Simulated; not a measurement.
# B₂H₂ (triplet): one geometry, many settings at scale of all distances = 1.496

Aim: run B₂H₂ (triplet) at one geometry under a spread of methods and options, and see what each costs and gives.

Method: the settings change from run to run; program: unnamed code, Gaussian basis.

19 further runs of the same task are left out: 2 for a mislabelled method, 13 that didn't finish, 4 set aside as unsound or not needed.

**1. The geometry**

The geometry derives from a PBE0/def2-TZVP stationary point (not a proven minimum). All distances are scaled together.

4 atoms, charge 0, spin multiplicity 3.

Atoms are counted from 1 here; the program's logs count them from 0.

No contacts short enough for the rule that draws bonds.

Coordinates:

```xyz
4
charge 0, multiplicity 3
B     0.0000    0.0000    1.0107
B     0.0000    0.0000   -1.3605
H     0.0000    1.5676    1.8760
H     0.0000   -1.5676    1.8760
```

**2. NEVPT4(SD)(4,4)/6-31G**

in.yaml

```yaml
crystal:
  periodic: [false, false, false]
  atoms:
    - {symbol: B, position_ang: [0.000000, 0.000000, 1.010739]}
    - {symbol: B, position_ang: [0.000000, 0.000000, -1.360543]}
    - {symbol: H, position_ang: [0.000000, 1.567611, 1.875969]}
    - {symbol: H, position_ang: [0.000000, -1.567611, 1.875969]}
basis:
  gaussian: {orbitals: 6-31G}
magnetization: {spin_polarized: false, initial_magnetization: 2}
correlation: {method: fic_nevpt4_sd, electrons: outside_noble_gas, active_space: {window: {electrons: 4, orbitals: 4}, states: [{multiplicity: 3, weights: [0.5, 1]}], root: 1}}
scf: {lower_state_search: full}
```

Command:

```bash
dft run in.yaml --threads 1 --pin off --events-out ev --progress --plain --max-ram 2393MiB
```

The log of the run:

```text
Functional definition: HF
  name "HF"
  cite "Fock, Z. Phys. 61, 126 (1930) doi:10.1007/BF01340294"
  parent pbe
  exchange = exact_x
  correlation = 0
514 factors; integrals over basis functions are off by at most 1.4e-7 eV
mean field evaluation 1: about -1362.2689 eV, gradient 8.5e0 eV
mean field evaluation 2: about -1362.2690 eV, gradient 8.5e0 eV
mean field evaluation 4: about -1363.6129 eV, gradient 2.3e0 eV
mean field evaluation 8: about -1364.0335 eV, gradient 3.6e-1 eV
mean field evaluation 16: about -1364.0657 eV, gradient 1.9e-5 eV
mean field evaluation 32: about -1363.8707 eV, gradient 2.7e-5 eV
mean field evaluation 64: about -1364.0530 eV, gradient 6.2e-1 eV
mean field evaluation 96: about -1363.8499 eV, gradient 2.2e0 eV
mean field evaluation 128: about -1363.8704 eV, gradient 6.2e-2 eV
mean field evaluation 160: about -1364.0657 eV, gradient 9.2e-7 eV
mean field evaluation 192: about -1361.9001 eV, gradient 3.2e-4 eV
mean field evaluation 224: about -1361.9001 eV, gradient 1.5e-3 eV
mean field evaluation 256: about -1364.0623 eV, gradient 2.5e-1 eV
mean field evaluation 288: about -1364.0657 eV, gradient 2.2e-3 eV
mean field -1364.06568768 eV, -50.1284894255 hartree, gradient 1.2e-6 eV, S^2 2.000000; 19 other end points of the search recorded, 0 dependent functions left out
reference -1364.06568768 eV, -50.1284894255 hartree; 7, 5 occupied and 15, 17 virtual orbitals, 514 factors
state -1364.39044090 eV, -50.1404238859 hartree
state -1364.18626687 eV, -50.1329206288 hartree
state -1364.39044090 eV, -50.1404238859 hartree; corrected -1367.74764600 eV, -50.2637988978 hartree
state -1364.18626687 eV, -50.1329206288 hartree; corrected -1367.44607061 eV, -50.2527162069 hartree
Total energy: -1367.44607061 eV, -50.2527162069 hartree
```

Run time: 1.8 s. Hardware: 1 thread of Arm Neoverse V1, shared host.

From the report: 8 determinants; active occupations (of the averaged states) 1.95, 0.99, 0.68, 0.37.

**3. BCCD on UHF/cc-pVDZ**

in.yaml

```yaml
crystal:
  periodic: [false, false, false]
  atoms:
    - {symbol: B, position_ang: [0.000000, 0.000000, 1.010739]}
    - {symbol: B, position_ang: [0.000000, 0.000000, -1.360543]}
    - {symbol: H, position_ang: [0.000000, 1.567611, 1.875969]}
    - {symbol: H, position_ang: [0.000000, -1.567611, 1.875969]}
basis:
  gaussian: {orbitals: cc-pVDZ, point_charges: [{charge: 1.00, position_ang: [3.985, -0.615, -0.609]}]}
magnetization: {spin_polarized: true, initial_magnetization: 2}
correlation: {method: bccd, electrons: outside_noble_gas}
scf: {lower_state_search: off}
output: {forces: true}
```

Same command.

The log of the run (excerpt; [...] marks lines left out):

```text
Functional definition: HF
  name "HF"
  cite "Fock, Z. Phys. 61, 126 (1930) doi:10.1007/BF01340294"
  parent pbe
[...]
357 factors; integrals over basis functions are off by at most 1.5e-3 eV
[...]
mean field -1365.15155083 eV, -50.1683941602 hartree, gradient 4.4e-6 eV, S^2 2.156440; 0 other end points of the search recorded, 0 dependent functions left out
2 core orbitals not correlated: weight in the atoms' cores, before any rotation towards them, 1.000 or more for the frozen orbitals, at most 0.000 for the correlated occupied ones
reference -1365.15155083 eV, -50.1683941602 hartree; 5, 3 occupied and 31, 33 virtual orbitals, 357 factors
second order -3.26653352 eV of doubles, -0.00000000 eV of singles
cycle   1  -4.07932804 eV  change   -8.1e-1 eV  update   1.1e-1
[...]
cycle  33  -4.75270095 eV  change    6.7e-8 eV  update   1.5e-7
[...]
Total energy: -1369.90425178 eV, -50.3430526986 hartree
Atom 0 at     0.000000     0.000000     1.010739 Å, force    -0.050137     0.037789     1.346449 eV/Å
Atom 1 at     0.000000     0.000000    -1.360543 Å, force     0.163221    -0.029939     2.475610 eV/Å
Atom 2 at     0.000000     1.567611     1.875969 Å, force     0.014788    -3.249467    -1.898061 eV/Å
Atom 3 at     0.000000    -1.567611     1.875969 Å, force     0.009961     3.218446    -1.888270 eV/Å
Dipole moment:    -0.185500     0.043284     0.076215 e Å
Checks for a lower state left out: starts, cluster_reference, orbital_swaps, neighbouring_geometries, increment
```

Wall time 2.9 s (1 thread of Arm Neoverse V1, shared host).

From the report: ⟨S²⟩ of the determinant 2.156 (pure triplet: 2.00); correlation -4.7527 eV; largest double amplitude 0.08.

**4. CCSDT on ROHF/cc-pVDZ**

in.yaml

```yaml
crystal:
  periodic: [false, false, false]
  atoms:
    - {symbol: B, position_ang: [0.000000, 0.000000, 1.010739]}
    - {symbol: B, position_ang: [0.000000, 0.000000, -1.360543]}
    - {symbol: H, position_ang: [0.000000, 1.567611, 1.875969]}
    - {symbol: H, position_ang: [0.000000, -1.567611, 1.875969]}
basis:
  gaussian: {orbitals: cc-pVDZ}
magnetization: {spin_polarized: false, initial_magnetization: 2}
correlation: {method: ccsdt, electrons: outside_noble_gas}
accuracy: high
scf: {lower_state_search: off}
```

Launched as before.

The log of the run (excerpt; [...] marks lines left out):

```text
Functional definition: HF
  name "HF"
  cite "Fock, Z. Phys. 61, 126 (1930) doi:10.1007/BF01340294"
  parent pbe
[...]
801 factors; integrals over basis functions are off by at most 2.7e-9 eV
[...]
mean field -1364.65298174 eV, -50.1500720841 hartree, gradient 2.2e-8 eV, S^2 2.000000; 0 other end points of the search recorded, 0 dependent functions left out
2 core orbitals not correlated: weight in the atoms' cores, before any rotation towards them, 1.000 or more for the frozen orbitals, at most 0.000 for the correlated occupied ones
reference -1364.65298174 eV, -50.1500720841 hartree; 5, 3 occupied and 31, 33 virtual orbitals, 801 factors
second order -3.68749215 eV of doubles, -0.11382493 eV of singles
cycle   1  -4.52509573 eV  change   -7.2e-1 eV  update   1.1e-1
[...]
cycle  38  -5.45097933 eV  change  -6.1e-11 eV  update  3.1e-10
Total energy: -1370.10396107 eV, -50.3503918795 hartree
Checks for a lower state left out: stability, starts, cluster_reference, orbital_swaps, neighbouring_geometries, increment
```

It took 11 s on 1 thread of Arm Neoverse V1, shared host.

From the report: correlation -5.4510 eV; T1 0.082; largest double amplitude 0.11.

**5. BCCD/cc-pVDZ**

in.yaml: that of step 4 with these lines changed.

```diff
@@ -10,4 +10,5 @@
 magnetization: {spin_polarized: false, initial_magnetization: 2}
-correlation: {method: ccsdt, electrons: outside_noble_gas}
+hamiltonian: {xc: {name: PBE}}
+correlation: {method: bccd, electrons: outside_noble_gas}
 accuracy: high
-scf: {lower_state_search: off}
+output: {forces: true}
```

Launched as before.

The log of the run (excerpt; [...] marks lines left out):

```text
Functional definition: PBE
  name "PBE"
  cite "Perdew, Burke & Ernzerhof, Phys. Rev. Lett. 77, 3865 (1996) doi:10.1103/PhysRevLett.77.3865"
  parent pbe
[...]
801 factors; integrals over basis functions are off by at most 2.7e-9 eV
[...]
mean field -1372.20296487 eV, -50.4275288465 hartree, gradient 8.5e-8 eV, S^2 2.000000; 8 other end points of the search recorded, 0 dependent functions left out
[...]
2 core orbitals not correlated: weight in the atoms' cores, before any rotation towards them, 1.000 or more for the frozen orbitals, at most 0.000 for the correlated occupied ones
reference -1363.89680139 eV, -50.1222829686 hartree; 5, 3 occupied and 31, 33 virtual orbitals, 801 factors
second order -4.39585083 eV of doubles, -0.47597117 eV of singles
cycle   1  -5.29201514 eV  change   -6.5e-1 eV  update   1.1e-1
[...]
cycle  34  -5.81062804 eV  change   1.7e-10 eV  update  4.5e-10
WARN: the results are in doubt because among natural orbitals full CI differs from the method by -0.173 eV
[...]
Total energy: -1369.70742943 eV, -50.3358196106 hartree
Atom 0 at     0.000000     0.000000     1.010739 Å, force     0.000000    -0.000000     1.177427 eV/Å
Atom 1 at     0.000000     0.000000    -1.360543 Å, force    -0.000000    -0.000000     2.543741 eV/Å
Atom 2 at     0.000000     1.567611     1.875969 Å, force     0.000000    -3.233589    -1.860584 eV/Å
Atom 3 at     0.000000    -1.567611     1.875969 Å, force    -0.000000     3.233589    -1.860584 eV/Å
Dipole moment:    -0.000000     0.000000    -0.047629 e Å
In doubt: among natural orbitals full CI differs from the method by -0.173 eV
```

Run time: 15 s. Hardware: 1 thread of Arm Neoverse V1, shared host.

From the report: correlation -5.8106 eV; largest double amplitude 0.08. Mind the lines of doubt at the end of the log.

**6. CISD/cc-pVDZ**

in.yaml: that of step 5 with these lines changed.

```diff
@@ -10,5 +10,3 @@
 magnetization: {spin_polarized: false, initial_magnetization: 2}
-hamiltonian: {xc: {name: PBE}}
-correlation: {method: bccd, electrons: outside_noble_gas}
+correlation: {active_space: {ras: {orbitals: [3, 2, 31], electrons: 8, max_holes: 2, max_particles: 2}, fixed_orbitals: true}}
 accuracy: high
-output: {forces: true}
```

The command is unchanged.

The log of the run:

```text
Functional definition: HF
  name "HF"
  cite "Fock, Z. Phys. 61, 126 (1930) doi:10.1007/BF01340294"
  parent pbe
  exchange = exact_x
  correlation = 0
801 factors; integrals over basis functions are off by at most 2.7e-9 eV
mean field evaluation 1: about -1362.8038 eV, gradient 9.0e0 eV
mean field evaluation 2: about -1362.8041 eV, gradient 9.0e0 eV
mean field evaluation 4: about -1364.2664 eV, gradient 2.4e0 eV
mean field evaluation 8: about -1364.6320 eV, gradient 4.5e-1 eV
mean field evaluation 16: about -1364.6530 eV, gradient 3.6e-6 eV
mean field evaluation 32: about -1363.6291 eV, gradient 5.1e0 eV
mean field evaluation 64: about -1364.5347 eV, gradient 1.4e0 eV
mean field evaluation 96: about -1364.6529 eV, gradient 7.3e-2 eV
mean field -1364.65298174 eV, -50.1500720841 hartree, gradient 2.2e-8 eV, S^2 2.000000; 10 other end points of the search recorded, 0 dependent functions left out
reference -1364.65298174 eV, -50.1500720841 hartree; 7, 5 occupied and 31, 33 virtual orbitals, 801 factors
state -1369.30917644 eV, -50.3211840831 hartree
Total energy: -1369.30917644 eV, -50.3211840831 hartree
```

It took 2 s on 1 thread of Arm Neoverse V1, shared host.

From the report: 20,772 determinants.

**7. CISD/cc-pVDZ**

in.yaml: that of step 6 with these lines changed.

```diff
@@ -11,2 +11,2 @@
 correlation: {active_space: {ras: {orbitals: [3, 2, 31], electrons: 8, max_holes: 2, max_particles: 2}, fixed_orbitals: true}}
-accuracy: high
+scf: {lower_state_search: off}
```

The command is unchanged.

The log of the run:

```text
Functional definition: HF
  name "HF"
  cite "Fock, Z. Phys. 61, 126 (1930) doi:10.1007/BF01340294"
  parent pbe
  exchange = exact_x
  correlation = 0
these checks for a lower state are left out or cut short: stability, starts, cluster_reference, orbital_swaps, neighbouring_geometries, increment
357 factors; integrals over basis functions are off by at most 1.5e-3 eV
mean field evaluation 1: about -1362.8038 eV, gradient 9.0e0 eV
mean field evaluation 2: about -1362.8041 eV, gradient 9.0e0 eV
mean field evaluation 4: about -1364.2664 eV, gradient 2.4e0 eV
mean field evaluation 8: about -1364.6320 eV, gradient 4.5e-1 eV
mean field evaluation 16: about -1364.6530 eV, gradient 3.6e-6 eV
mean field -1364.65297965 eV, -50.1500720072 hartree, gradient 9.7e-6 eV, S^2 2.000000; 0 other end points of the search recorded, 0 dependent functions left out
reference -1364.65297965 eV, -50.1500720072 hartree; 7, 5 occupied and 31, 33 virtual orbitals, 357 factors
state -1369.30916394 eV, -50.3211836238 hartree
Total energy: -1369.30916394 eV, -50.3211836238 hartree
Checks for a lower state left out: stability, starts, cluster_reference, orbital_swaps, neighbouring_geometries, increment
```

Run time: 1.2 s. Hardware: 1 thread of Arm Neoverse V1, shared host.

From the report: 20,772 determinants.

**8. BCCD(T) on ROHF/cc-pVDZ**

in.yaml: that of step 7 with these lines changed.

```diff
@@ -10,3 +10,2 @@
 magnetization: {spin_polarized: false, initial_magnetization: 2}
-correlation: {active_space: {ras: {orbitals: [3, 2, 31], electrons: 8, max_holes: 2, max_particles: 2}, fixed_orbitals: true}}
-scf: {lower_state_search: off}
+correlation: {method: bccd_t, electrons: all}
```

Launched as before.

The log of the run (excerpt; [...] marks lines left out):

```text
Functional definition: HF
  name "HF"
  cite "Fock, Z. Phys. 61, 126 (1930) doi:10.1007/BF01340294"
  parent pbe
[...]
357 factors; integrals over basis functions are off by at most 1.5e-3 eV
[...]
mean field -1364.65297965 eV, -50.1500720072 hartree, gradient 9.7e-6 eV, S^2 2.000000; 16 other end points of the search recorded, 0 dependent functions left out
[...]
determinant -1364.65297965 eV, -50.1500720072 hartree, with singles and doubles -1369.80434668 eV, -50.3393812539 hartree
determinant -1364.45411058 eV, -50.1427637037 hartree, with singles and doubles -1369.42655545 eV, -50.3254976822 hartree
determinant -1362.45843403 eV, -50.0694239431 hartree, with singles and doubles -1367.63597799 eV, -50.2596951742 hartree
determinant -1362.34722300 eV, -50.0653370132 hartree, with singles and doubles -1367.78336260 eV, -50.2651114589 hartree
determinant -1361.99399588 eV, -50.0523561561 hartree, with singles and doubles -1367.31217381 eV, -50.2477955900 hartree
determinant -1361.71402062 eV, -50.0420672547 hartree, with singles and doubles -1367.50908832 eV, -50.2550320647 hartree
determinant -1361.25193587 eV, -50.0250859534 hartree, with singles and doubles -1366.40189437 eV, -50.2143434377 hartree
determinant -1364.65297965 eV, -50.1500720072 hartree, with singles and doubles -1369.80440444 eV, -50.3393833764 hartree
determinant -1364.45411058 eV, -50.1427637037 hartree, with singles and doubles -1369.42811097 eV, -50.3255548465 hartree
[...]
reference -1364.65297965 eV, -50.1500720072 hartree; 7, 5 occupied and 31, 33 virtual orbitals, 357 factors
second order -3.74488941 eV of doubles, -0.11412303 eV of singles
cycle   1  -5.15922583 eV  change   -7.8e-3 eV  update   2.9e-2
[...]
cycle  14  -5.14703165 eV  change    6.0e-6 eV  update   7.8e-6
perturbative correction -0.26792150 eV, -0.0098459334 hartree
Total energy: -1370.06793280 eV, -50.3490678649 hartree
```

It took 6.5 s on 1 thread of Arm Neoverse V1, shared host.

From the report: correlation -5.4150 eV; largest double amplitude 0.08.

**9. CASSCF(4,7)/cc-pVDZ**

in.yaml: that of step 8 with these lines changed.

```diff
@@ -10,2 +10,2 @@
 magnetization: {spin_polarized: false, initial_magnetization: 2}
-correlation: {method: bccd_t, electrons: all}
+correlation: {active_space: {window: {electrons: 4, orbitals: 7}, states: [{multiplicity: 3, weights: [0.5, 1, 1, 1]}, {multiplicity: 5, weights: [1]}]}}
```

Same command.

The log of the run (excerpt; [...] marks lines left out):

```text
Functional definition: HF
  name "HF"
  cite "Fock, Z. Phys. 61, 126 (1930) doi:10.1007/BF01340294"
  parent pbe
[...]
695 factors; integrals over basis functions are off by at most 2.0e-7 eV
[...]
mean field -1364.65298173 eV, -50.1500720836 hartree, gradient 9.7e-6 eV, S^2 2.000000; 10 other end points of the search recorded, 0 dependent functions left out
reference -1364.65298173 eV, -50.1500720836 hartree; 7, 5 occupied and 31, 33 virtual orbitals, 695 factors
state -1365.34299668 eV, -50.1754296654 hartree
state -1365.14643518 eV, -50.1682061633 hartree
state -1363.60209182 eV, -50.1114525916 hartree
state -1363.33014189 eV, -50.1014586159 hartree
state -1361.84926019 eV, -50.0470372173 hartree
an earlier search ended where averaged states of different weights were degenerate, so these states were given the mean of their weights and the orbitals were optimised with it; in the result, neighbours among these states lie up to 2.0e-1 eV apart
Total energy: -1363.69968173 eV, -50.1150389547 hartree
```

Run time: 16 s. Hardware: 1 thread of Arm Neoverse V1, shared host.

From the report: 441 determinants; active occupations (of the averaged states) 1.67, 0.74, 0.63, 0.59, 0.30, 0.07, 0.00.

**10. CCSDT on ROHF/6-31G**

in.yaml

```yaml
crystal:
  periodic: [false, false, false]
  atoms:
    - {symbol: B, position_ang: [0.000000, 0.000000, 1.010739]}
    - {symbol: B, position_ang: [0.000000, 0.000000, -1.360543]}
    - {symbol: H, position_ang: [0.000000, 1.567611, 1.875969]}
    - {symbol: H, position_ang: [0.000000, -1.567611, 1.875969]}
basis:
  gaussian: {orbitals: 6-31G}
magnetization: {spin_polarized: false, initial_magnetization: 2}
hamiltonian: {pseudopotentials: {relativity: none}}
correlation: {method: ccsdt, electrons: outside_noble_gas, diis_vectors: 4}
scf: {omitted_lower_state_checks: [cluster_reference]}
```

Launched as before.

The log of the run (excerpt; [...] marks lines left out):

```text
Functional definition: HF
  name "HF"
  cite "Fock, Z. Phys. 61, 126 (1930) doi:10.1007/BF01340294"
  parent pbe
[...]
514 factors; integrals over basis functions are off by at most 1.4e-7 eV
[...]
mean field -1364.06568768 eV, -50.1284894255 hartree, gradient 1.2e-6 eV, S^2 2.000000; 13 other end points of the search recorded, 0 dependent functions left out
2 core orbitals not correlated: weight in the atoms' cores, before any rotation towards them, 1.000 or more for the frozen orbitals, at most 0.000 for the correlated occupied ones
reference -1364.06568768 eV, -50.1284894255 hartree; 5, 3 occupied and 15, 17 virtual orbitals, 514 factors
second order -2.53985377 eV of doubles, -0.07194876 eV of singles
cycle   1  -3.26012200 eV  change   -6.5e-1 eV  update   1.1e-1
[...]
cycle  29  -4.19141424 eV  change   -3.5e-9 eV  update   2.0e-7
Total energy: -1368.25710192 eV, -50.2825210577 hartree
Checks for a lower state left out: cluster_reference
```

Wall time 2.2 s (1 thread of Arm Neoverse V1, shared host).

From the report: correlation -4.1914 eV; T1 0.085; largest double amplitude 0.13.

**11. The runs in one table**

 † marks a result that the program doubts.

| level | correlated | functions | energy (eV) | time |
| --- | --- | --- | --- | --- |
| NEVPT4(SD)(4,4)/6-31G (excited root 1 of an average) | outside noble gas | 22 | -1367.4461 | 1.8 s |
| BCCD on UHF/cc-pVDZ (beside a point charge) | outside noble gas | 38 | -1369.9043 | 2.9 s |
| CCSDT on ROHF/cc-pVDZ | outside noble gas | 38 | -1370.1040 | 11 s |
| BCCD/cc-pVDZ (on PBE orbitals) † | outside noble gas | 38 | -1369.7074 | 15 s |
| CISD/cc-pVDZ | outside noble gas | 38 | -1369.3092 | 2 s |
| CISD/cc-pVDZ | outside noble gas | 38 | -1369.3092 | 1.2 s |
| BCCD(T) on ROHF/cc-pVDZ | all | 38 | -1370.0679 | 6.5 s |
| CASSCF(4,7)/cc-pVDZ (mean of several states) |  | 38 | -1363.6997 | 16 s |
| CCSDT on ROHF/6-31G | outside noble gas | 22 | -1368.2571 | 2.2 s |

**12. Results**

| quantity | value |
| --- | --- |
| runs | 9 |
| quickest | CISD/cc-pVDZ, 1.2 s |
| slowest | CASSCF(4,7)/cc-pVDZ (mean of several states), 16 s |

Total energies in different bases, with other cores or another treatment of relativity can't be set against each other. CASSCF(4,7)/cc-pVDZ (mean of several states) took 13 times as long as CISD/cc-pVDZ; the jobs differ in more than the method.
